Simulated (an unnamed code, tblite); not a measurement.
# The cluster Al₂Si: spin states and exact exchange

Is the singlet the ground state of the cluster Al₂Si? Other spin states are computed and compared level by level.

Method: as each input shows; program: unnamed code, Gaussian basis.

Levels to be run: triplet, relaxed (GFN2-xTB, PBE0-D4/def2-TZVP, PBE-D4/def2-TZVP, r2SCAN-D4/def2-TZVP, HF/def2-TZVP, LC-ωPBE/def2-TZVP, CAM-B3LYP-D4/def2-TZVP, r2SCANh-D4/def2-TZVP, ωB97M-V/def2-TZVP, LC-ωPBE(0.10)/def2-TZVP, LC-ωPBE(0.15)/def2-TZVP, LC-ωPBE(0.20)/def2-TZVP, LC-ωPBE(0.30)/def2-TZVP, CCSD(T)/def2-TZVPP, MP2/def2-TZVP, RPA/def2-TZVP); quintet, relaxed (GFN1-xTB, GFN2-xTB, PBE0-D4/def2-TZVP, PBE-D4/def2-TZVP, r2SCAN-D4/def2-TZVP, HF/def2-TZVP, LC-ωPBE/def2-TZVP, CAM-B3LYP-D4/def2-TZVP, r2SCANh-D4/def2-TZVP, ωB97M-V/def2-TZVP, LC-ωPBE(0.10)/def2-TZVP, LC-ωPBE(0.15)/def2-TZVP, LC-ωPBE(0.20)/def2-TZVP, LC-ωPBE(0.30)/def2-TZVP, CCSD(T)/def2-TZVPP, MP2/def2-TZVP, RPA/def2-TZVP); broken-symmetry singlet, at the geometry of the singlet (PBE0-D4/def2-TZVP, PBE-D4/def2-TZVP, r2SCAN-D4/def2-TZVP); the singlet's energies come from earlier runs.

**1. The relaxed structure**

The geometry is that of the singlet, from an earlier relaxation (B3LYP-D4/def2-TZVP). At that level it is the lowest of the isomers that a small search found.

3 atoms, charge 0, spin multiplicity 1.

Atoms are counted from 1 here; the program's logs count them from 0.

Bond lengths: Al1–Si3 2.370 Å, Al2–Si3 2.370 Å. Angles: Al1–Si3–Al2 63.7°.

**2. Relaxing the triplet**

Contents of in.yaml:

```yaml
crystal:
  periodic: [false, false, false]
  atoms:
    - {symbol: Al, position_ang: [0.744853, 0.673585, -1.003272]}
    - {symbol: Al, position_ang: [-1.379306, 0.231696, 0.242727]}
    - {symbol: Si, position_ang: [0.634453, -0.905281, 0.760554]}
basis:
  gaussian: {orbitals: def2-TZVP}
magnetization: {spin_polarized: true, initial_magnetization: 2}
hamiltonian: {xc: {name: B3LYP}, dispersion: d4}
scf: {lower_state_search: "off"}
output: {orbitals: {seedname: orbitals}}
relax: {f_tol: 0.02, max_steps: 100}
```

Launch:

```sh
dft run in.yaml --threads 4 --pin off --events-out ev --progress --plain --max-ram 3916MiB
```

Log (excerpt; [...] marks lines left out):

```text
Functional definition: B3LYP
  name "B3LYP"
  cite "Stephens, Devlin, Chabalowski & Frisch, J. Phys. Chem. 98, 11623 (1994) doi:10.1021/j100096a001"
  cite "Becke, Phys. Rev. A 38, 3098 (1988) doi:10.1103/PhysRevA.38.3098"
  cite "Lee, Yang & Parr, Phys. Rev. B 37, 785 (1988) doi:10.1103/PhysRevB.37.785"
  cite "Vosko, Wilk & Nusair, Can. J. Phys. 58, 1200 (1980) doi:10.1139/p80-159"
[...]
779 factors; their error is unknown
[...]
mean field -21070.60747222 eV, -774.3305424333 hartree, gradient 8.2e-6 eV, S^2 2.020523; 0 other end points of the search recorded, 0 dependent functions left out
[...]
reference -21070.60766310 eV, -774.3305494479 hartree; 21, 19 occupied and 90, 92 virtual orbitals, 779 factors
[...]
relax step   4: F+E_penalty+E_count = -21070.95562267 eV  Δ(F+E_penalty+E_count) = -3.727e-3 eV  max|allowed force component| = 1.706e-2 eV/Å  Δτ_max = 0.0391 Å  (24 SCF iters, accepted)
Total energy: -21070.95581761 eV, -774.3433438903 hartree
Atom 0 at     0.929736     0.674747    -1.070991 Å, force     0.014023     0.005397    -0.010934 eV/Å
Atom 1 at    -1.518560     0.165428     0.365142 Å, force    -0.017057    -0.001068     0.007297 eV/Å
Atom 2 at     0.588825    -0.840176     0.705857 Å, force     0.003034    -0.004329     0.003637 eV/Å
Dipole moment:    -0.115092     0.164222    -0.137967 e Å
Checks for a lower state left out: stability, starts, cluster_reference, orbital_swaps, neighbouring_geometries, increment
```

It took 4.2 s on 4 threads of Arm Neoverse V2, shared host.

Relaxation path:

```tsv
step	energy from step 1 (eV)	largest force component (eV/Å)
1	0.0000	0.8204
2	-0.0991	0.3498
3	-0.1375	0.0734
4	-0.1412	0.0171
```

Close pairs (by a distance rule), those that changed most:

```tsv
bond	before (Å)	after (Å)	change (Å)
Al1–Al2	2.502	2.884	+0.382
Al1–Si3	2.370	2.360	-0.010
Al2–Si3	2.370	2.360	-0.010
```

**3. Triplet, GFN2-xTB**

Tight binding, by tblite at 300 K electronic temperature and without a spin-polarisation term:

```python
tblite.interface.Calculator('GFN2-xTB', numbers, positions, charge=0, uhf=2).singlepoint()
```

Energy -98.4891 eV.

**4. Triplet, PBE0-D4/def2-TZVP**

start.molden holds the orbitals of an earlier run on this state, given as this run's starting guess.

Contents of in.yaml:

```yaml
crystal:
  periodic: [false, false, false]
  atoms:
    - {symbol: Al, position_ang: [0.929736, 0.674747, -1.070991]}
    - {symbol: Al, position_ang: [-1.518560, 0.165428, 0.365142]}
    - {symbol: Si, position_ang: [0.588825, -0.840176, 0.705857]}
basis:
  gaussian: {orbitals: def2-TZVP, initial_orbitals: start.molden}
magnetization: {spin_polarized: true, initial_magnetization: 2}
hamiltonian: {xc: pbe0, dispersion: d4}
output: {orbitals: {seedname: orbitals}}
```

Same command.

Log (excerpt; [...] marks lines left out):

```text
Functional definition: PBE0
  name "PBE0"
  cite "Adamo & Barone, J. Chem. Phys. 110, 6158 (1999) doi:10.1063/1.478522"
  cite "Perdew, Burke & Ernzerhof, Phys. Rev. Lett. 77, 3865 (1996) doi:10.1103/PhysRevLett.77.3865"
  parent pbe
[...]
826 factors; their error is unknown
[...]
mean field -21059.82983914 eV, -773.9344717230 hartree, gradient 1.9e-5 eV, S^2 2.025741; 4 other end points of the search recorded, 0 dependent functions left out
reference -21059.82986273 eV, -773.9344725900 hartree; 21, 19 occupied and 90, 92 virtual orbitals, 826 factors
Total energy: -21059.93558787 eV, -773.9383579171 hartree
```

It took 2.8 s on 4 threads of Arm Neoverse V2, shared host.

Report: HOMO -5.40 eV, LUMO -3.29 eV (over both spins); ⟨S²⟩ 2.026 (pure: 2.00).

**5. Triplet, PBE-D4/def2-TZVP**

Changes to in.yaml since step 4:

```diff
@@ -9,3 +9,4 @@
 magnetization: {spin_polarized: true, initial_magnetization: 2}
-hamiltonian: {xc: pbe0, dispersion: d4}
+hamiltonian: {xc: pbe, dispersion: d4}
+scf: {omitted_lower_state_checks: [starts]}
 output: {orbitals: {seedname: orbitals}}
```

The command is unchanged.

Log (excerpt; [...] marks lines left out):

```text
Functional definition: PBE
  name "PBE"
  cite "Perdew, Burke & Ernzerhof, Phys. Rev. Lett. 77, 3865 (1996) doi:10.1103/PhysRevLett.77.3865"
  parent pbe
[...]
770 factors; their error is unknown
[...]
mean field -21058.18694651 eV, -773.8740965325 hartree, gradient 8.0e-6 eV, S^2 2.012569; 0 other end points of the search recorded, 0 dependent functions left out
reference -21058.18697797 eV, -773.8740976886 hartree; 21, 19 occupied and 90, 92 virtual orbitals, 770 factors
Total energy: -21058.31227161 eV, -773.8787021451 hartree
Checks for a lower state left out: starts
```

Wall time 1.1 s (4 threads of Arm Neoverse V2, shared host).

From the report: HOMO -4.68 eV, LUMO -4.03 eV (over both spins); ⟨S²⟩ 2.013 (pure: 2.00).

**6. Triplet, r2SCAN-D4/def2-TZVP**

Changes to in.yaml since step 5:

```diff
@@ -9,3 +9,3 @@
 magnetization: {spin_polarized: true, initial_magnetization: 2}
-hamiltonian: {xc: pbe, dispersion: d4}
+hamiltonian: {xc: r2scan, dispersion: d4}
 scf: {omitted_lower_state_checks: [starts]}
```

Same command.

Log (excerpt; [...] marks lines left out):

```text
Functional definition: r2SCAN
  name "r2SCAN"
  cite "Furness, Kaplan, Ning, Perdew & Sun, J. Phys. Chem. Lett. 11, 8208 (2020) doi:10.1021/acs.jpclett.0c02405"
  cite "Furness, Kaplan, Ning, Perdew & Sun, J. Phys. Chem. Lett. 11, 9248 (2020) doi:10.1021/acs.jpclett.0c03077"
  parent r2scan
[...]
770 factors; their error is unknown
[...]
mean field -21067.05364022 eV, -774.1999415162 hartree, gradient 2.4e-5 eV, S^2 2.037471; 0 other end points of the search recorded, 0 dependent functions left out
reference -21067.05365430 eV, -774.1999420336 hartree; 21, 19 occupied and 90, 92 virtual orbitals, 770 factors
Total energy: -21067.07517879 eV, -774.2007330442 hartree
Checks for a lower state left out: starts
```

Wall time 3.3 s (4 threads of Arm Neoverse V2, shared host).

Report: HOMO -4.87 eV, LUMO -3.76 eV (over both spins); ⟨S²⟩ 2.037 (pure: 2.00).

**7. Triplet, HF/def2-TZVP**

Changes to in.yaml since step 6:

```diff
@@ -9,3 +9,3 @@
 magnetization: {spin_polarized: true, initial_magnetization: 2}
-hamiltonian: {xc: r2scan, dispersion: d4}
+hamiltonian: {xc: hf}
 scf: {omitted_lower_state_checks: [starts]}
```

The command is unchanged.

Log (excerpt; [...] marks lines left out):

```text
Functional definition: HF
  name "HF"
  cite "Fock, Z. Phys. 61, 126 (1930) doi:10.1007/BF01340294"
  parent pbe
[...]
942 factors; their error is unknown
[...]
mean field -21026.15821249 eV, -772.6970622672 hartree, gradient 8.6e-6 eV, S^2 2.193279; 0 other end points of the search recorded, 0 dependent functions left out
reference -21026.15821249 eV, -772.6970622672 hartree; 21, 19 occupied and 90, 92 virtual orbitals, 942 factors
Total energy: -21026.15821249 eV, -772.6970622672 hartree
Checks for a lower state left out: starts
```

Run time: 1.3 s. Hardware: 4 threads of Arm Neoverse V2, shared host.

From the report: HOMO -6.62 eV, LUMO -0.24 eV (over both spins); ⟨S²⟩ 2.193 (pure: 2.00). Doubts: spin contamination.

**8. Triplet, LC-ωPBE/def2-TZVP**

Changes to in.yaml since step 7:

```diff
@@ -9,3 +9,3 @@
 magnetization: {spin_polarized: true, initial_magnetization: 2}
-hamiltonian: {xc: hf}
+hamiltonian: {xc: {name: LC-wPBE}}
 scf: {omitted_lower_state_checks: [starts]}
```

Same command.

Log (excerpt; [...] marks lines left out):

```text
Functional definition: LC-wPBE
  name "LC-wPBE"
  cite "Vydrov & Scuseria, J. Chem. Phys. 125, 234109 (2006) doi:10.1063/1.2409292"
  cite "Heyd & Scuseria, J. Chem. Phys. 120, 7274 (2004) doi:10.1063/1.1668634"
  cite "Ernzerhof & Perdew, J. Chem. Phys. 109, 3313 (1998) doi:10.1063/1.476928"
  cite "Perdew, Burke & Ernzerhof, Phys. Rev. Lett. 77, 3865 (1996) doi:10.1103/PhysRevLett.77.3865"
  parent pbe
[...]
770 factors; their error is unknown
299 factors; integrals over basis functions are off by at most 2.8e-5 eV
[...]
mean field -21060.98582109 eV, -773.9769532761 hartree, gradient 7.6e-6 eV, S^2 2.064368; 0 other end points of the search recorded, 0 dependent functions left out
reference -21060.98582109 eV, -773.9769532762 hartree; 21, 19 occupied and 90, 92 virtual orbitals, 770 factors
Total energy: -21060.98582109 eV, -773.9769532762 hartree
Checks for a lower state left out: starts
```

Run time: 3.1 s. Hardware: 4 threads of Arm Neoverse V2, shared host.

From the report: HOMO -7.47 eV, LUMO -1.30 eV (over both spins); ⟨S²⟩ 2.064 (pure: 2.00).

**9. Triplet, CAM-B3LYP-D4/def2-TZVP**

Changes to in.yaml since step 8:

```diff
@@ -9,3 +9,3 @@
 magnetization: {spin_polarized: true, initial_magnetization: 2}
-hamiltonian: {xc: {name: LC-wPBE}}
+hamiltonian: {xc: {name: CAM-B3LYP}, dispersion: d4}
 scf: {omitted_lower_state_checks: [starts]}
```

Launched as before.

Log (excerpt; [...] marks lines left out):

```text
Functional definition: CAM-B3LYP
  name "CAM-B3LYP"
  cite "Yanai, Tew & Handy, Chem. Phys. Lett. 393, 51 (2004) doi:10.1016/j.cplett.2004.06.011"
  cite "Iikura, Tsuneda, Yanai & Hirao, J. Chem. Phys. 115, 3540 (2001) doi:10.1063/1.1383587"
  cite "Becke, Phys. Rev. A 38, 3098 (1988) doi:10.1103/PhysRevA.38.3098"
  cite "Lee, Yang & Parr, Phys. Rev. B 37, 785 (1988) doi:10.1103/PhysRevB.37.785"
[...]
779 factors; their error is unknown
207 factors; integrals over basis functions are off by at most 2.6e-5 eV
[...]
mean field -21069.06587658 eV, -774.2738898385 hartree, gradient 3.0e-6 eV, S^2 2.028912; 0 other end points of the search recorded, 0 dependent functions left out
reference -21069.06597080 eV, -774.2738933012 hartree; 21, 19 occupied and 90, 92 virtual orbitals, 779 factors
Total energy: -21069.17919918 eV, -774.2780543674 hartree
Checks for a lower state left out: starts
```

It took 3.3 s on 4 threads of Arm Neoverse V2, shared host.

HOMO -6.29 eV, LUMO -2.37 eV (over both spins); ⟨S²⟩ 2.029 (pure: 2.00).

**10. Triplet, r2SCANh-D4/def2-TZVP**

Changes to in.yaml since step 9:

```diff
@@ -9,3 +9,3 @@
 magnetization: {spin_polarized: true, initial_magnetization: 2}
-hamiltonian: {xc: {name: CAM-B3LYP}, dispersion: d4}
+hamiltonian: {xc: {name: r2SCANh}, dispersion: d4}
 scf: {omitted_lower_state_checks: [starts]}
```

Launched as before.

Log (excerpt; [...] marks lines left out):

```text
Functional definition: r2SCANh
  name "r2SCANh"
  cite "Bursch, Neugebauer, Ehlert & Grimme, J. Chem. Phys. 156, 134105 (2022) doi:10.1063/5.0086040"
  cite "Furness, Kaplan, Ning, Perdew & Sun, J. Phys. Chem. Lett. 11, 8208 (2020) doi:10.1021/acs.jpclett.0c02405"
  cite "Furness, Kaplan, Ning, Perdew & Sun, J. Phys. Chem. Lett. 11, 9248 (2020) doi:10.1021/acs.jpclett.0c03077"
  parent r2scan
[...]
770 factors; their error is unknown
[...]
mean field -21066.86753562 eV, -774.1931022985 hartree, gradient 2.9e-5 eV, S^2 2.042537; 0 other end points of the search recorded, 0 dependent functions left out
reference -21066.86754844 eV, -774.1931027695 hartree; 21, 19 occupied and 90, 92 virtual orbitals, 770 factors
Total energy: -21066.89279506 eV, -774.1940305657 hartree
Checks for a lower state left out: starts
```

It took 3.5 s on 4 threads of Arm Neoverse V2, shared host.

HOMO -5.13 eV, LUMO -3.49 eV (over both spins); ⟨S²⟩ 2.043 (pure: 2.00).

**11. Triplet, ωB97M-V/def2-TZVP**

Changes to in.yaml since step 10:

```diff
@@ -9,3 +9,3 @@
 magnetization: {spin_polarized: true, initial_magnetization: 2}
-hamiltonian: {xc: {name: r2SCANh}, dispersion: d4}
+hamiltonian: {xc: {name: wB97M-V}}
 scf: {omitted_lower_state_checks: [starts]}
```

The command is unchanged.

Log (excerpt; [...] marks lines left out):

```text
Functional definition: wB97M-V
  name "wB97M-V"
  cite "Mardirossian & Head-Gordon, J. Chem. Phys. 144, 214110 (2016) doi:10.1063/1.4952647"
  cite "Becke, J. Chem. Phys. 107, 8554 (1997) doi:10.1063/1.475007"
  cite "Vydrov & Van Voorhis, J. Chem. Phys. 133, 244103 (2010) doi:10.1063/1.3521275"
  # Of w^i u^j: cxij and so on, Table III.
[...]
  gx(w, u) = 1 - cx + cx01*u + cx10*w
[...]
770 factors; their error is unknown
178 factors; integrals over basis functions are off by at most 2.5e-5 eV
[...]
mean field -21067.70029355 eV, -774.2237055877 hartree, gradient 3.0e-6 eV, S^2 2.013991; 0 other end points of the search recorded, 0 dependent functions left out
reference -21067.70032699 eV, -774.2237068168 hartree; 21, 19 occupied and 90, 92 virtual orbitals, 770 factors
Total energy: -21067.70032699 eV, -774.2237068168 hartree
Checks for a lower state left out: starts
```

It took 12 s on 4 threads of Arm Neoverse V2, shared host.

From the report: HOMO -6.90 eV, LUMO -1.75 eV (over both spins); ⟨S²⟩ 2.014 (pure: 2.00).

**12. Triplet, LC-ωPBE(0.10)/def2-TZVP**

Changes to in.yaml since step 11:

```diff
@@ -9,3 +9,3 @@
 magnetization: {spin_polarized: true, initial_magnetization: 2}
-hamiltonian: {xc: {name: wB97M-V}}
+hamiltonian: {xc: {name: LC-wPBE, parameters: {omega: 0.1/bohr}}}
 scf: {omitted_lower_state_checks: [starts]}
```

Launched as before.

Log (excerpt; [...] marks lines left out):

```text
Functional definition: LC-wPBE
  name "LC-wPBE"
  cite "Vydrov & Scuseria, J. Chem. Phys. 125, 234109 (2006) doi:10.1063/1.2409292"
  cite "Heyd & Scuseria, J. Chem. Phys. 120, 7274 (2004) doi:10.1063/1.1668634"
  cite "Ernzerhof & Perdew, J. Chem. Phys. 109, 3313 (1998) doi:10.1063/1.476928"
  cite "Perdew, Burke & Ernzerhof, Phys. Rev. Lett. 77, 3865 (1996) doi:10.1103/PhysRevLett.77.3865"
  parent pbe
[...]
  with omega = 0.1/bohr from the input
[...]
770 factors; their error is unknown
47 factors; integrals over basis functions are off by at most 1.2e-5 eV
[...]
mean field -21060.06206875 eV, -773.9430060038 hartree, gradient 4.0e-6 eV, S^2 2.015699; 0 other end points of the search recorded, 0 dependent functions left out
reference -21060.06206883 eV, -773.9430060068 hartree; 21, 19 occupied and 90, 92 virtual orbitals, 770 factors
Total energy: -21060.06206883 eV, -773.9430060068 hartree
Checks for a lower state left out: starts
```

Run time: 3.9 s. Hardware: 4 threads of Arm Neoverse V2, shared host.

HOMO -6.07 eV, LUMO -2.68 eV (over both spins); ⟨S²⟩ 2.016 (pure: 2.00).

**13. Triplet, LC-ωPBE(0.15)/def2-TZVP**

Changes to in.yaml since step 12:

```diff
@@ -9,3 +9,3 @@
 magnetization: {spin_polarized: true, initial_magnetization: 2}
-hamiltonian: {xc: {name: LC-wPBE, parameters: {omega: 0.1/bohr}}}
+hamiltonian: {xc: {name: LC-wPBE, parameters: {omega: 0.15/bohr}}}
 scf: {omitted_lower_state_checks: [starts]}
```

Launched as before.

Log (excerpt; [...] marks lines left out):

```text
Functional definition: LC-wPBE
  name "LC-wPBE"
  cite "Vydrov & Scuseria, J. Chem. Phys. 125, 234109 (2006) doi:10.1063/1.2409292"
  cite "Heyd & Scuseria, J. Chem. Phys. 120, 7274 (2004) doi:10.1063/1.1668634"
  cite "Ernzerhof & Perdew, J. Chem. Phys. 109, 3313 (1998) doi:10.1063/1.476928"
  cite "Perdew, Burke & Ernzerhof, Phys. Rev. Lett. 77, 3865 (1996) doi:10.1103/PhysRevLett.77.3865"
  parent pbe
[...]
  with omega = 0.15/bohr from the input
[...]
770 factors; their error is unknown
85 factors; integrals over basis functions are off by at most 6.7e-6 eV
[...]
mean field -21060.15511992 eV, -773.9464255711 hartree, gradient 2.1e-5 eV, S^2 2.021511; 0 other end points of the search recorded, 0 dependent functions left out
reference -21060.15511995 eV, -773.9464255723 hartree; 21, 19 occupied and 90, 92 virtual orbitals, 770 factors
Total energy: -21060.15511995 eV, -773.9464255723 hartree
Checks for a lower state left out: starts
```

Run time: 2.9 s. Hardware: 4 threads of Arm Neoverse V2, shared host.

Report: HOMO -6.55 eV, LUMO -2.22 eV (over both spins); ⟨S²⟩ 2.022 (pure: 2.00).

**14. Triplet, LC-ωPBE(0.20)/def2-TZVP**

Changes to in.yaml since step 13:

```diff
@@ -9,3 +9,3 @@
 magnetization: {spin_polarized: true, initial_magnetization: 2}
-hamiltonian: {xc: {name: LC-wPBE, parameters: {omega: 0.15/bohr}}}
+hamiltonian: {xc: {name: LC-wPBE, parameters: {omega: 0.2/bohr}}}
 scf: {omitted_lower_state_checks: [starts]}
```

Launched as before.

Log (excerpt; [...] marks lines left out):

```text
Functional definition: LC-wPBE
  name "LC-wPBE"
  cite "Vydrov & Scuseria, J. Chem. Phys. 125, 234109 (2006) doi:10.1063/1.2409292"
  cite "Heyd & Scuseria, J. Chem. Phys. 120, 7274 (2004) doi:10.1063/1.1668634"
  cite "Ernzerhof & Perdew, J. Chem. Phys. 109, 3313 (1998) doi:10.1063/1.476928"
  cite "Perdew, Burke & Ernzerhof, Phys. Rev. Lett. 77, 3865 (1996) doi:10.1103/PhysRevLett.77.3865"
  parent pbe
[...]
  with omega = 0.2/bohr from the input
[...]
770 factors; their error is unknown
122 factors; integrals over basis functions are off by at most 7.4e-6 eV
[...]
mean field -21060.24177827 eV, -773.9496102067 hartree, gradient 1.4e-5 eV, S^2 2.029726; 0 other end points of the search recorded, 0 dependent functions left out
reference -21060.24177828 eV, -773.9496102074 hartree; 21, 19 occupied and 90, 92 virtual orbitals, 770 factors
Total energy: -21060.24177828 eV, -773.9496102074 hartree
Checks for a lower state left out: starts
```

Wall time 2.9 s (4 threads of Arm Neoverse V2, shared host).

HOMO -6.89 eV, LUMO -1.89 eV (over both spins); ⟨S²⟩ 2.030 (pure: 2.00).

**15. Triplet, LC-ωPBE(0.30)/def2-TZVP**

Changes to in.yaml since step 14:

```diff
@@ -9,3 +9,3 @@
 magnetization: {spin_polarized: true, initial_magnetization: 2}
-hamiltonian: {xc: {name: LC-wPBE, parameters: {omega: 0.2/bohr}}}
+hamiltonian: {xc: {name: LC-wPBE, parameters: {omega: 0.3/bohr}}}
 scf: {omitted_lower_state_checks: [starts]}
```

Launched as before.

Log (excerpt; [...] marks lines left out):

```text
Functional definition: LC-wPBE
  name "LC-wPBE"
  cite "Vydrov & Scuseria, J. Chem. Phys. 125, 234109 (2006) doi:10.1063/1.2409292"
  cite "Heyd & Scuseria, J. Chem. Phys. 120, 7274 (2004) doi:10.1063/1.1668634"
  cite "Ernzerhof & Perdew, J. Chem. Phys. 109, 3313 (1998) doi:10.1063/1.476928"
  cite "Perdew, Burke & Ernzerhof, Phys. Rev. Lett. 77, 3865 (1996) doi:10.1103/PhysRevLett.77.3865"
  parent pbe
[...]
  with omega = 0.3/bohr from the input
[...]
770 factors; their error is unknown
178 factors; integrals over basis functions are off by at most 2.5e-5 eV
[...]
mean field -21060.50833783 eV, -773.9594060898 hartree, gradient 2.2e-5 eV, S^2 2.048213; 0 other end points of the search recorded, 0 dependent functions left out
reference -21060.50833783 eV, -773.9594060901 hartree; 21, 19 occupied and 90, 92 virtual orbitals, 770 factors
Total energy: -21060.50833783 eV, -773.9594060901 hartree
Checks for a lower state left out: starts
```

Run time: 3.1 s. Hardware: 4 threads of Arm Neoverse V2, shared host.

HOMO -7.29 eV, LUMO -1.49 eV (over both spins); ⟨S²⟩ 2.048 (pure: 2.00).

**16. Triplet, CCSD(T)/def2-TZVPP**

Contents of in.yaml:

```yaml
crystal:
  periodic: [false, false, false]
  atoms:
    - {symbol: Al, position_ang: [0.929736, 0.674747, -1.070991]}
    - {symbol: Al, position_ang: [-1.518560, 0.165428, 0.365142]}
    - {symbol: Si, position_ang: [0.588825, -0.840176, 0.705857]}
basis:
  gaussian: {orbitals: def2-TZVPP, initial_orbitals: start.molden}
magnetization: {spin_polarized: true, initial_magnetization: 2}
correlation: {method: ccsd_t}
scf: {omitted_lower_state_checks: [starts, cluster_reference]}
output: {orbitals: {seedname: orbitals}}
```

Same command.

Log (excerpt; [...] marks lines left out):

```text
Functional definition: HF
  name "HF"
  cite "Fock, Z. Phys. 61, 126 (1930) doi:10.1007/BF01340294"
  parent pbe
[...]
775 factors; integrals over basis functions are off by at most 6.5e-4 eV
[...]
mean field -21026.16176596 eV, -772.6971928548 hartree, gradient 2.1e-6 eV, S^2 2.193779; 0 other end points of the search recorded, 0 dependent functions left out
[...]
reference -21026.16176596 eV, -772.6971928548 hartree; 6, 4 occupied and 105, 107 virtual orbitals, 775 factors
second order -5.69318741 eV of doubles, -0.00000000 eV of singles
cycle   1  -6.01017695 eV  change   -3.2e-1 eV  update   1.1e-1
[...]
cycle  16  -6.43608178 eV  change    3.5e-6 eV  update   3.4e-6
perturbative correction -0.55633178 eV, -0.0204448160 hartree
Total energy: -21033.15417952 eV, -772.9541593135 hartree
Checks for a lower state left out: starts, cluster_reference
```

It took 3.5 s on 4 threads of Arm Neoverse V2, shared host; peak memory 0.71 GiB.

Report: Hartree-Fock HOMO -6.62 eV, LUMO -0.24 eV (over both spins); ⟨S²⟩ 2.194 (pure: 2.00); T1 0.046. Doubts: large T1 diagnostic, spin contamination.

(Part 1 of 3 ends here.)
